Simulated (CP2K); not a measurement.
# CH5N (methylamine): revPBE-D3(BJ)/TZV2P-MOLOPT-PBE-GTH (core potential)

Aim: a single-point energy of CH5N (methylamine). 

Program for the calculation: CP2K 2026.2.

**1. The structure to begin with**

The species is CH5N (7 atoms), meant as a singlet with charge 0. As SMILES, `CN`. The shape is that of a PBE0-D4/def2-TZVP optimisation.

Bond lengths: C1–N2 1.453 Å, C1–H3 1.100 Å, C1–H4 1.092 Å, C1–H5 1.092 Å, N2–H6 1.012 Å, N2–H7 1.012 Å. Angles: C1–N2–H6 110.6°, C1–N2–H7 110.6°, N2–C1–H3 115.4°, N2–C1–H4 109.4°, N2–C1–H5 109.4°, H6–N2–H7 106.7°, H3–C1–H4 107.7°, H3–C1–H5 107.7°, H4–C1–H5 106.9°.

**2. The energy at revPBE-D3(BJ)/TZV2P-MOLOPT-PBE-GTH (core potential)**

Contents of molecule.xyz:

```xyz
7

C     -0.473800    -0.138400    -0.281500
N      0.801600     0.390900     0.170500
H     -0.984400    -0.806400     0.427500
H     -0.327200    -0.690700    -1.212500
H     -1.150500     0.689300    -0.505500
H      1.448000    -0.360600     0.373500
H      0.686300     0.915800     1.027900
```

Contents of qs.inp:

```
&force_eval
 method QUICKSTEP
 &dft
  basis_set_file_name BASIS_MOLOPT_UZH
  potential_file_name POTENTIAL_UZH
  &qs
   method GPW
   eps_default 1.0E-10
  &end qs
  &mgrid
   cutoff 400
   rel_cutoff 50
   ngrids 4
  &end mgrid
  &poisson
   periodic NONE
   poisson_solver WAVELET
  &end poisson
  &scf
   scf_guess ATOMIC
   eps_scf 1.0E-06
   max_scf 30
   &ot
    minimizer DIIS
    preconditioner FULL_SINGLE_INVERSE
   &end ot
   &outer_scf
    eps_scf 1.0E-06
    max_scf 5
   &end outer_scf
  &end scf
  &xc
   &xc_functional
    &pbe
     parametrization REVPBE
    &end pbe
   &end xc_functional
   &vdw_potential
    potential_type PAIR_POTENTIAL
    &pair_potential
     type DFTD3(BJ)
     parameter_file_name dftd3.dat
     reference_functional revPBE
     r_cutoff 15
    &end pair_potential
   &end vdw_potential
  &end xc
  &print
   &moments
    periodic F
    reference COM
    max_moment 1
   &end moments
   &mo_cubes
    nlumo 3
    nhomo -1
    write_cube F
   &end mo_cubes
   &hirshfeld OFF
   &end hirshfeld
  &end print
 &end dft
 &subsys
  &cell
   abc 12.6 12.6 12.6
   periodic NONE
  &end cell
  &topology
   coord_file_name molecule.xyz
   coord_file_format XYZ
   &center_coordinates
   &end center_coordinates
  &end topology
  &kind C
   basis_set TZV2P-MOLOPT-PBE-GTH-q4
   potential GTH-PBE-q4
  &end kind
  &kind N
   basis_set TZV2P-MOLOPT-PBE-GTH-q5
   potential GTH-PBE-q5
  &end kind
  &kind H
   basis_set TZV2P-MOLOPT-PBE-GTH-q1
   potential GTH-PBE-q1
  &end kind
 &end subsys
&end force_eval

&global
 project_name qs
 run_type ENERGY
 print_level MEDIUM
&end global
```

Launch:

```
$ OMP_NUM_THREADS=1 cp2k.psmp -i qs.inp -o qs.out
```

**Question.** What will come out? Wanted: total energy; dipole moment; HOMO energy; LUMO energy; HOMO–LUMO gap; dispersion energy.

Answer, from the run:

At revPBE-D3(BJ)/TZV2P-MOLOPT-PBE-GTH (core potential):

| quantity | value |
| --- | --- |
| total energy | -18.64869 Eh |
| dipole moment | 1.24 D |
| HOMO energy | -5.25 eV |
| LUMO energy | 1.01 eV |
| HOMO–LUMO gap | 6.26 eV |
| dispersion energy | -19.69 kJ/mol |

What this shows: Experiment gives 1.31 D for the dipole moment (NIST CCCBDB), so the computed value is 0.07 D (5 %) too low.

**Sources of the measured values.**

NIST CCCBDB quotes, for the gas: dipole moment 1.31 D.

The CP2K run behind this (7 atoms in its input) took 2 min of wall time on one thread of Intel Xeon Platinum 8259CL (Skylake/Cascade Lake). The host was shared with other jobs.
